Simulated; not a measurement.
System: antiferromagnetic bcc Cr. Method: LC-ωPBE (PAW).

Settings: plane-wave cutoff 460 eV, 10×10×10 k mesh, Fermi–Dirac smearing 0.05 eV, spin-polarised with opposed moments, scalar-relativistic PAW data made under PBE.

The volume scan:

| V (Å³/atom) | E − E_lowest (meV/atom) |
|---|---|
| 12.827 | 18.25 |
| 13.231 | 3.57 |
| 13.583 | 0.00 |
| 13.910 | 3.25 |
| 14.249 | 12.37 |

Q: What bulk modulus B0 and pressure derivative B′ does a third-order Birch–Murnaghan fit give?

A: V0 = 13.570 Å³/atom, B0 = 129 GPa, B′ = 4.9 (fit to the energies at full precision).

Measured, for comparison: bulk modulus 194 GPa (corrected for temperature and zero-point phonon effects, our sources range from 174 to 205; as tabulated in Levämäki et al. (2014), arXiv:1402.3671); equilibrium volume per atom 11.91 Å³/atom (corrected for temperature and zero-point phonon effects; as tabulated in Levämäki et al. (2014), arXiv:1402.3671). Computed (rounded) less measured: bulk modulus not scored (sources differ), equilibrium volume per atom +13.9 %.

Note: the cell is over a tenth larger than the published one: the run describes an antiferromagnetic insulator, with a gap of 3.8 eV on this mesh and site moments of about 3.1 μB, while real chromium is a metal with much smaller moments, so the volume and bulk modulus belong to that state and not to the real metal; the commensurate order stands in for chromium's spin-density wave, and the size of the moments varies much between levels; the collinear magnetic order is the start's and need not be the measured one.

Computed values are for the static lattice.

The program is an electronic-structure code.
